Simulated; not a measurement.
# AlNH (quartet): from Hartree-Fock to the top rungs at distance N2–H3 = 2.249 Å, 6-31G, part 2 of 2

Gaussian basis; 6-31G, core rule «outside noble gas», up to 6 orbitals frozen.

## Step 11: CASSCF and NEVPT2, 5 electrons in 5 orbitals

in.yaml

```yaml
crystal:
  periodic: [false, false, false]
  atoms:
    - {symbol: Al, position_ang: [0.000000, -0.004917, 0.701378]}
    - {symbol: N, position_ang: [0.000000, 0.147844, -1.201471]}
    - {symbol: H, position_ang: [0.000000, -1.922851, -2.079096]}
basis:
  gaussian: {orbitals: 6-31G}
magnetization: {spin_polarized: false, initial_magnetization: 3}
correlation: {method: sc_nevpt2, electrons: outside_noble_gas, active_space: {window: {electrons: 5, orbitals: 5}}}
```

On the command line:

```sh
dft run in.yaml --threads 1 --pin off --events-out ev --progress --plain --max-ram 2393MiB
```

Output (excerpt; [...] marks lines left out):

```text
Functional definition: HF
  name "HF"
  cite "Fock, Z. Phys. 61, 126 (1930) doi:10.1007/BF01340294"
  parent pbe
[...]
302 factors; integrals over basis functions are off by at most 2.0e-4 eV
[...]
mean field -8074.57033246 eV, -296.7349865775 hartree, gradient 1.5e-6 eV, S^2 3.750000; 17 other end points of the search recorded, 0 dependent functions left out
reference -8074.57033246 eV, -296.7349865775 hartree; 12, 9 occupied and 12, 15 virtual orbitals, 302 factors
state -8075.02439354 eV, -296.7516730143 hartree
state -8075.02439354 eV, -296.7516730143 hartree; corrected -8076.81421823 eV, -296.8174478586 hartree
state -8074.91727524 eV, -296.7477364896 hartree
state -8074.91727524 eV, -296.7477364896 hartree; corrected -8076.82413243 eV, -296.8178121988 hartree
state -8074.91727524 eV, -296.7477364896 hartree; corrected -8076.82413243 eV, -296.8178121988 hartree
WARN: the results are in doubt because another end's mean lies 0.107 eV lower, and its corrected mean 0.010 eV higher
Total energy: -8076.82413243 eV, -296.8178121988 hartree
In doubt: another end's mean lies 0.107 eV lower, and its corrected mean 0.010 eV higher
```

Wall time 1.3 s (1 thread of Arm Neoverse V2, shared host).

From the report: 17 determinants; active occupations 1.94, 1.00, 1.00, 1.00, 0.06. The program marks this result as in doubt; its last lines say why.

## Step 12: CASSCF and MRCISD+Q, 9 electrons in 9 orbitals

in.yaml, as its differences from that of step 11:

```diff
@@ -9,2 +9,2 @@
 magnetization: {spin_polarized: false, initial_magnetization: 3}
-correlation: {method: sc_nevpt2, electrons: outside_noble_gas, active_space: {window: {electrons: 5, orbitals: 5}}}
+correlation: {method: fic_mrcisd_q, electrons: outside_noble_gas, active_space: {window: {electrons: 9, orbitals: 9}, shells: [{species: Al, l: s, shell: 3}, {species: Al, l: p, shell: 3}, {species: H, l: s, shell: 1}, {species: "N", l: s, shell: 2}, {species: "N", l: p, shell: 2}]}}
```

The command is unchanged.

Output (excerpt; [...] marks lines left out):

```text
Functional definition: HF
  name "HF"
  cite "Fock, Z. Phys. 61, 126 (1930) doi:10.1007/BF01340294"
  parent pbe
[...]
516 factors; integrals over basis functions are off by at most 1.3e-7 eV
[...]
mean field -8074.57053253 eV, -296.7349939298 hartree, gradient 1.4e-6 eV, S^2 3.750000; 17 other end points of the search recorded, 0 dependent functions left out
reference -8074.57053253 eV, -296.7349939298 hartree; 12, 9 occupied and 12, 15 virtual orbitals, 516 factors
state -8076.21023178 eV, -296.7952517662 hartree
contracted CI cycle   1: correlation 0.00000000 eV, 0.0000000000 hartree, residual 9.21e0 eV
contracted CI cycle   2: correlation -1.34986506 eV, -0.0496066260 hartree, residual 2.05e0 eV
contracted CI cycle   3: correlation -1.41713863 eV, -0.0520788841 hartree, residual 4.92e-1 eV
contracted CI cycle   4: correlation -1.42132669 eV, -0.0522327925 hartree, residual 1.19e-1 eV
contracted CI cycle   5: correlation -1.42158191 eV, -0.0522421717 hartree, residual 3.12e-2 eV
contracted CI cycle   6: correlation -1.42159796 eV, -0.0522427616 hartree, residual 7.80e-3 eV
contracted CI cycle   7: correlation -1.42159906 eV, -0.0522428019 hartree, residual 2.00e-3 eV
contracted CI cycle   8: correlation -1.42159913 eV, -0.0522428046 hartree, residual 6.08e-4 eV
state -8076.21023178 eV, -296.7952517662 hartree; corrected -8077.67512332 eV, -296.8490855372 hartree
Total energy: -8077.67512332 eV, -296.8490855372 hartree
Checks for a lower state left out: starts, orbital_swaps
```

It took 3.3 s on 1 thread of Arm Neoverse V2, shared host; peak memory 0.31 GiB.

From the report: 3,528 determinants; active occupations 1.99, 1.93, 1.91, 1.02, 1.00, 0.98, 0.10, 0.05, 0.03.

## Step 13: CASSCF and MRCISD+Q(relaxed), 9 electrons in 9 orbitals

in.yaml

```yaml
crystal:
  periodic: [false, false, false]
  atoms:
    - {symbol: Al, position_ang: [0.000000, -0.004917, 0.701378]}
    - {symbol: N, position_ang: [0.000000, 0.147844, -1.201471]}
    - {symbol: H, position_ang: [0.000000, -1.922851, -2.079096]}
basis:
  gaussian: {orbitals: 6-31G}
magnetization: {spin_polarized: false, initial_magnetization: 3}
correlation: {method: fic_mrcisd_q_relaxed, electrons: outside_noble_gas, active_space: {window: {electrons: 9, orbitals: 9}, shells: [{species: Al, l: s, shell: 3}, {species: Al, l: p, shell: 3}, {species: H, l: s, shell: 1}, {species: "N", l: s, shell: 2}, {species: "N", l: p, shell: 2}]}}
```

Same command.

Output (excerpt; [...] marks lines left out):

```text
Functional definition: HF
  name "HF"
  cite "Fock, Z. Phys. 61, 126 (1930) doi:10.1007/BF01340294"
  parent pbe
[...]
516 factors; integrals over basis functions are off by at most 1.3e-7 eV
[...]
mean field -8074.57053253 eV, -296.7349939298 hartree, gradient 1.4e-6 eV, S^2 3.750000; 17 other end points of the search recorded, 0 dependent functions left out
reference -8074.57053253 eV, -296.7349939298 hartree; 12, 9 occupied and 12, 15 virtual orbitals, 516 factors
state -8076.21023178 eV, -296.7952517662 hartree
contracted CI cycle   1: correlation 0.00000000 eV, 0.0000000000 hartree, residual 9.21e0 eV
contracted CI cycle   2: correlation -1.34986506 eV, -0.0496066260 hartree, residual 2.36e0 eV
contracted CI cycle   3: correlation -1.45144739 eV, -0.0533397079 hartree, residual 9.60e-1 eV
[...]
contracted CI cycle  10: correlation -1.47727388 eV, -0.0542888137 hartree, residual 6.03e-2 eV
contracted CI cycle  11: correlation -1.47738379 eV, -0.0542928529 hartree, residual 4.96e-2 eV
contracted CI cycle  12: correlation -1.47744025 eV, -0.0542949277 hartree, residual 3.56e-2 eV
contracted CI cycle  13: correlation -1.47746618 eV, -0.0542958806 hartree, residual 1.93e-2 eV
contracted CI cycle  14: correlation -1.47747458 eV, -0.0542961893 hartree, residual 1.15e-2 eV
contracted CI cycle  15: correlation -1.47747748 eV, -0.0542962959 hartree, residual 6.88e-3 eV
contracted CI cycle  16: correlation -1.47747854 eV, -0.0542963347 hartree, residual 3.81e-3 eV
contracted CI cycle  17: correlation -1.47747888 eV, -0.0542963475 hartree, residual 2.12e-3 eV
contracted CI cycle  18: correlation -1.47747899 eV, -0.0542963515 hartree, residual 1.34e-3 eV
state -8076.21023178 eV, -296.7952517662 hartree; corrected -8077.73709572 eV, -296.8513629808 hartree
Total energy: -8077.73709572 eV, -296.8513629808 hartree
Checks for a lower state left out: starts, orbital_swaps
```

It took 4.5 s on 1 thread of Arm Neoverse V2, shared host; peak memory 0.32 GiB.

From the report: 3,528 determinants; active occupations 1.99, 1.93, 1.91, 1.02, 1.00, 0.98, 0.10, 0.05, 0.03.

## Step 14: CASSCF and NEVPT2, 9 electrons in 9 orbitals

in.yaml

```yaml
crystal:
  periodic: [false, false, false]
  atoms:
    - {symbol: Al, position_ang: [0.000000, -0.004917, 0.701378]}
    - {symbol: N, position_ang: [0.000000, 0.147844, -1.201471]}
    - {symbol: H, position_ang: [0.000000, -1.922851, -2.079096]}
basis:
  gaussian: {orbitals: 6-31G}
magnetization: {spin_polarized: false, initial_magnetization: 3}
correlation: {method: sc_nevpt2, electrons: outside_noble_gas, active_space: {window: {electrons: 9, orbitals: 9}, shells: [{species: Al, l: s, shell: 3}, {species: Al, l: p, shell: 3}, {species: H, l: s, shell: 1}, {species: "N", l: s, shell: 2}, {species: "N", l: p, shell: 2}]}}
```

Launched as before.

Output (excerpt; [...] marks lines left out):

```text
Functional definition: HF
  name "HF"
  cite "Fock, Z. Phys. 61, 126 (1930) doi:10.1007/BF01340294"
  parent pbe
[...]
516 factors; integrals over basis functions are off by at most 1.3e-7 eV
[...]
mean field -8074.57053253 eV, -296.7349939298 hartree, gradient 1.4e-6 eV, S^2 3.750000; 17 other end points of the search recorded, 0 dependent functions left out
reference -8074.57053253 eV, -296.7349939298 hartree; 12, 9 occupied and 12, 15 virtual orbitals, 516 factors
state -8076.21023178 eV, -296.7952517662 hartree
state -8076.21023178 eV, -296.7952517662 hartree; corrected -8077.33625632 eV, -296.8366324047 hartree
Total energy: -8077.33625632 eV, -296.8366324047 hartree
Checks for a lower state left out: starts, orbital_swaps
```

Run time: 2.3 s. Hardware: 1 thread of Arm Neoverse V2, shared host.

From the report: 3,528 determinants; active occupations 1.99, 1.93, 1.91, 1.02, 1.00, 0.98, 0.10, 0.05, 0.03.

## Step 15: Full CI

in.yaml

```yaml
crystal:
  periodic: [false, false, false]
  atoms:
    - {symbol: Al, position_ang: [0.000000, -0.004917, 0.701378]}
    - {symbol: N, position_ang: [0.000000, 0.147844, -1.201471]}
    - {symbol: H, position_ang: [0.000000, -1.922851, -2.079096]}
basis:
  gaussian: {orbitals: 6-31G}
magnetization: {spin_polarized: false, initial_magnetization: 3}
correlation: {method: fci, electrons: outside_noble_gas}
```

The command is unchanged.

Output (excerpt; [...] marks lines left out):

```text
Functional definition: HF
  name "HF"
  cite "Fock, Z. Phys. 61, 126 (1930) doi:10.1007/BF01340294"
  parent pbe
[...]
516 factors; integrals over basis functions are off by at most 1.3e-7 eV
[...]
mean field -8074.57053253 eV, -296.7349939298 hartree, gradient 1.4e-6 eV, S^2 3.750000; 17 other end points of the search recorded, 0 dependent functions left out
[...]
determinant -8074.57053253 eV, -296.7349939298 hartree, with singles and doubles -8077.44383645 eV, -296.8405859014 hartree
determinant -8074.12165790 eV, -296.7184980917 hartree, with singles and doubles -8077.49243471 eV, -296.8423718545 hartree
determinant -8073.99507175 eV, -296.7138461363 hartree, with singles and doubles -8077.32487776 eV, -296.8362142501 hartree
determinant -8074.57053253 eV, -296.7349939298 hartree, with singles and doubles -8077.36652838 eV, -296.8377448824 hartree
determinant -8074.12165790 eV, -296.7184980917 hartree, with singles and doubles -8077.56441050 eV, -296.8450169161 hartree
determinant -8073.99507175 eV, -296.7138461363 hartree, with singles and doubles -8077.34209831 eV, -296.8368470939 hartree
6 core orbitals not correlated: weight in the atoms' cores, before any rotation towards them, 1.000 or more for the frozen orbitals, at most 0.000 for the correlated occupied ones
reference -8074.57053253 eV, -296.7349939298 hartree; 6, 3 occupied and 12, 15 virtual orbitals, 516 factors
state -8077.73643689 eV, -296.8513387694 hartree
6 core orbitals not correlated: weight in the atoms' cores, before any rotation towards them, 1.000 or more for the frozen orbitals, at most 0.000 for the correlated occupied ones
state -8077.73674376 eV, -296.8513500466 hartree
Total energy: -8077.73674376 eV, -296.8513500466 hartree
```

It took 4.7 min on 1 thread of Arm Neoverse V2, shared host; peak memory 0.99 GiB.

From the report: 7,588,672 determinants, symmetry A''.

## Step 16: How many determinants matter

Natural occupations of the FCI state about the gap (report; correlated orbitals 1 to 10): 1.978, 1.917, 1.870, 1.017, 0.999, 0.983, 0.104, 0.050, 0.037, 0.013. The count of effectively unpaired electrons, Σ n²(2 − n)², is 3.14; a single determinant of this spin has 3.

## Step 17: Misses and costs

The yardstick is full CI for this spin, exact in this basis with these frozen cores. Rows without a time come out of other runs: HF, MP2 and CCSD of CCSD(T), CCSDT of CCSDT(Q), CASSCF and MRCISD of the multireference runs.

Differences are taken before rounding.

| method | energy from the lowest RHF (meV) | from FCI (meV) | time |
| --- | --- | --- | --- |
| UHF | -131.3 | +3035.1 |  |
| RMP2 | -2064.7 | +1101.7 |  |
| UMP2 | -2257.2 | +909.2 |  |
| CISD | -2733.1 | +433.3 | 0.87 s |
| RCCSD | -2994.0 | +172.4 |  |
| UCCSD | -3011.1 | +155.3 |  |
| RCCSD(T) | -3114.9 | +51.5 | 1.5 s |
| UCCSD(T) | -3104.1 | +62.3 | 2.2 s |
| BCCD(T) | -3110.1 | +56.3 | 1.6 s |
| RCCSDT | -3148.3 | +18.1 |  |
| UCCSDT | -3152.4 | +14.0 |  |
| RCCSDT(Q) | -3172.8 | -6.4 | 4.2 s |
| UCCSDT(Q) | -3183.7 | -17.3 | 5.5 s |
| RCCSDTQ | -3165.8 | +0.6 | 52 s |
| CASSCF pair | -454.1 | +2712.4 |  |
| MRCISD pair | -2764.5 | +401.9 |  |
| MRCISD+Q pair | -2948.8 | +217.6 | 1.6 s |
| CASSCF valence | -1639.9 | +1526.5 |  |
| NEVPT2 valence | -2765.9 | +400.5 | 2.3 s |
| MRCISD valence | -3061.5 | +104.9 |  |
| MRCISD+Q valence | -3104.8 | +61.6 | 3.3 s |
| MRCISD+Q(relaxed) valence | -3166.8 | -0.4 | 4.5 s |
| FCI | -3166.4 | 0 | 4.7 min |

Among the levels timed on like hardware and quicker than the yardstick, those that no quicker one beats, quickest first: CISD (0.87 s, +433.3 meV); RCCSD(T) (1.5 s, +51.5 meV); RCCSDT(Q) (4.2 s, -6.4 meV); MRCISD+Q(relaxed) valence (4.5 s, -0.4 meV).

Not comparable, so not listed: CASSCF and NEVPT2, 5 electrons in 5 orbitals (they don't share determinant, frozen orbitals or solution with the rows shown, or repeat one).

Left out of the table: RHF (another determinant or state than the rows shown).

## Step 18: Results

What follows sums up all 2 parts.

| quantity | value |
| --- | --- |
| FCI below the RHF energy | -3.1664 eV |
| RMP2 from FCI | +1101.7 meV |
| UMP2 from FCI | +909.2 meV |
| RCCSD from FCI | +172.4 meV |
| RCCSD(T) from FCI | +51.5 meV |
| UCCSD(T) from FCI | +62.3 meV |
| RCCSDT(Q) from FCI | -6.4 meV |
| UCCSDT(Q) from FCI | -17.3 meV |
| MRCISD+Q pair from FCI | +217.6 meV |
| NEVPT2 valence from FCI | +400.5 meV |
| MRCISD+Q valence from FCI | +61.6 meV |
| levels within 1 kcal/mol (43 meV) | RCCSDT, UCCSDT, RCCSDT(Q), UCCSDT(Q), RCCSDTQ, MRCISD+Q(relaxed) valence |
| T1 diagnostic | 0.168 |
| effectively unpaired electrons | 3.14 |

RCCSD(T) lands +51.5 meV from the yardstick (1.6 % of the correlation energy). RCCSDT(Q), UCCSDT(Q) fall below full CI: unrestricted runs freeze a spin-polarised core, another one than full CI's, and coupled cluster isn't variational. The occupations are near whole numbers, but T1 = 0.168 shows that the orbitals relax strongly. Of the multireference levels listed MRCISD+Q(relaxed) valence comes nearest in total energy (-0.4 meV), which doesn't show that its space is the better one. These misses are within one basis, not against nature; the frozen cores of restricted and unrestricted runs differ, which can shift their rows.

For cost: MRCISD+Q(relaxed) valence gets within 0.4 meV in 4.5 s, where FCI took 4.7 min; the quickest level in the cost chart, CISD, takes 0.87 s and misses by 433.3 meV.
